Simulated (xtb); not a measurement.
xtb input (GFN1-xTB):

```bash
xtb mol.xyz --gfn 1 --opt tight --chrg 0 --uhf 0
```
mol.xyz:
```
5

C      0.00439699     0.00529408     0.50425813
F     -0.01696785     1.10243765    -0.30214647
F      0.01189880    -1.10854091    -0.27918568
H     -0.90251824    -0.00024261     1.11129806
H      0.92175780     0.02340746     1.09514257
```

Output:

```
           -------------------------------------------------
          |                Calculation Setup                |
           -------------------------------------------------

           -------------------------------------------------
          |                 G F N 1 - x T B                 |
           -------------------------------------------------

        Reference                      10.1021/acs.jctc.7b00118
      * Hamiltonian:
        H0-scaling (s, p, d)           1.850000    2.250000    2.000000
        zeta-weighting                 0.000000
      * Dispersion:
        s8                             2.400000
        a1                             0.630000
        a2                             5.000000
        s9                             0.000000
      * Repulsion:
        kExp                           1.500000
        rExp                           1.000000
      * Coulomb:
        alpha                          2.000000
        third order                    atomic
        anisotropic                    false
      * Halogen bond correction:
        rad-scale                      1.300000
        damping                        0.440000

          ...................................................
          :                      SETUP                      :
          :.................................................:
          :  # basis functions                  16          :
          :  # atomic orbitals                  16          :
          :  # shells                           10          :
          :  # electrons                        20          :
          :  # halogen bonds                     0          :
          :  max. iterations                   250          :
          :  Hamiltonian                  GFN1-xTB          :
          :  restarted?                      false          :
          :  GBSA solvation                  false          :
          :  PC potential                    false          :
          :  electronic temp.          300.0000000     K    :
          :  accuracy                    1.0000000          :
          :  -> integral cutoff          0.2500000E+02      :
          :  -> integral neglect         0.1000000E-07      :
          :  -> SCF convergence          0.1000000E-05 Eh   :
          :  -> wf. convergence          0.2000000E-04 e    :
          :  Broyden damping             0.4000000          :
          :  net charge                          0          :
          :  unpaired electrons                  0          :
          ...................................................

 iter      E             dE          RMSdq      gap      omega  full diag
   1    -13.4777205 -0.134777E+02  0.593E+00    9.54       0.0  T
   2    -13.5221464 -0.444259E-01  0.342E+00    9.53       1.0  T
   3    -13.5223700 -0.223504E-03  0.141E+00    9.66       1.0  T
   4    -13.5223958 -0.258363E-04  0.484E-02    9.70       1.0  T
   5    -13.5224057 -0.991854E-05  0.274E-02    9.67       1.6  T
   6    -13.5224088 -0.309670E-05  0.342E-03    9.67      13.1  T
   7    -13.5224089 -0.508409E-07  0.186E-04    9.67     240.6  T
[...]
 molecular gradient             ...        0 min,  0.002 sec ( 51.454%)
 printout                       ...        0 min,  0.000 sec (  3.900%)

         :::::::::::::::::::::::::::::::::::::::::::::::::::::
         ::                     SUMMARY                     ::
         :::::::::::::::::::::::::::::::::::::::::::::::::::::
         :: total energy             -13.476178115879 Eh    ::
         :: gradient norm              0.000026460213 Eh/a0 ::
         :: HOMO-LUMO gap              9.663323263714 eV    ::
         ::.................................................::
         :: SCC energy               -13.524183093033 Eh    ::
         :: -> electrostatic           0.039682565100 Eh    ::
         :: repulsion energy           0.048553814700 Eh    ::
         :: dispersion energy         -0.000548837546 Eh    ::
         :: halogen bond corr.         0.000000000000 Eh    ::
         :: add. restraining           0.000000000000 Eh    ::
         :: total charge              -0.000000000000 e     ::
         :::::::::::::::::::::::::::::::::::::::::::::::::::::

           -------------------------------------------------
          |                Property Printout                |
           -------------------------------------------------

    * Orbital Energies and Occupations

         #    Occupation            Energy/Eh            Energy/eV
      -------------------------------------------------------------
         1        2.0000           -0.8853275             -24.0910
         2        2.0000           -0.8796660             -23.9369
         3        2.0000           -0.6875713             -18.7098
         4        2.0000           -0.6389387             -17.3864
         5        2.0000           -0.6277537             -17.0820
         6        2.0000           -0.6171760             -16.7942
         7        2.0000           -0.5621702             -15.2974
         8        2.0000           -0.5500005             -14.9663
         9        2.0000           -0.5449905             -14.8299
        10        2.0000           -0.5056548             -13.7596 (HOMO)
        11                         -0.1505342              -4.0962 (LUMO)
        12                         -0.1150450              -3.1305
        13                          0.0016549               0.0450
        14                          0.0021085               0.0574
        15                          0.2502245               6.8090
        16                          0.2710946               7.3769
      -------------------------------------------------------------
                  HL-Gap            0.3551206 Eh            9.6633 eV
             Fermi-level           -0.3280945 Eh           -8.9279 eV

  Mulliken/CM5 charges         n(s)   n(p)   n(d)
     1C     0.42904  0.37262   1.010  2.561  0.000
     2F    -0.25926 -0.28769   1.811  5.448  0.000
     3F    -0.25926 -0.28769   1.811  5.448  0.000
     4H     0.04474  0.10138   0.955  0.000  0.000
     5H     0.04474  0.10138   0.955  0.000  0.000

Wiberg/Mayer (AO) data.
largest (>0.10) Wiberg bond orders for each atom

 ---------------------------------------------------------------------------
     #   Z sym  total        # sym  WBO       # sym  WBO       # sym  WBO
 ---------------------------------------------------------------------------
     1   6 C    3.796 --     4 H    0.963     5 H    0.963     2 F    0.935
                             3 F    0.935
     2   9 F    1.037 --     1 C    0.935
     3   9 F    1.037 --     1 C    0.935
     4   1 H    1.025 --     1 C    0.963
     5   1 H    1.025 --     1 C    0.963
 ---------------------------------------------------------------------------

Topologies differ in total number of bonds
Writing topology from bond orders to xtbtopo.mol
Note: The following floating-point exceptions are signalling: IEEE_DENORMAL
normal termination of xtb

 dipole moment from electron density (au)
     X       Y       Z
   0.0081   0.0098   0.9332  total (Debye):    2.372

           -------------------------------------------------
          |                Geometry Summary                 |
           -------------------------------------------------

      molecular mass/u    :       52.0234237
   center of mass at/Å    :       -0.0004379      -0.0005272      -0.0502161
  moments of inertia/u·Å² :        0.1006229E+02   0.4687525E+02   0.5354209E+02
rotational constants/cm⁻¹ :        0.1675328E+01   0.3596276E+00   0.3148482E+00

 * 4 selected distances

     #   Z          #   Z                                           value/Å
     1   6 C        2   9 F                                       1.3421401
     1   6 C        3   9 F                                       1.3421401 (max)
     1   6 C        4   1 H                                       1.0977278 (min)
     1   6 C        5   1 H                                       1.0977278

 * 2 distinct bonds (by element types)

   Z      Z             #   av. dist./Å        max./Å        min./Å
   1 H    6 C           2     1.0977278     1.0977278     1.0977278
   6 C    9 F           2     1.3421401     1.3421401     1.3421401

optimized geometry written to: xtbopt.xyz

           -------------------------------------------------
          | TOTAL ENERGY              -13.476178115879 Eh   |
          | GRADIENT NORM               0.000026460213 Eh/α |
          | HOMO-LUMO GAP               9.663323263714 eV   |
           -------------------------------------------------

------------------------------------------------------------------------
------------------------------------------------------------------------
 total:
 SCF:
 ANC optimizer:
```
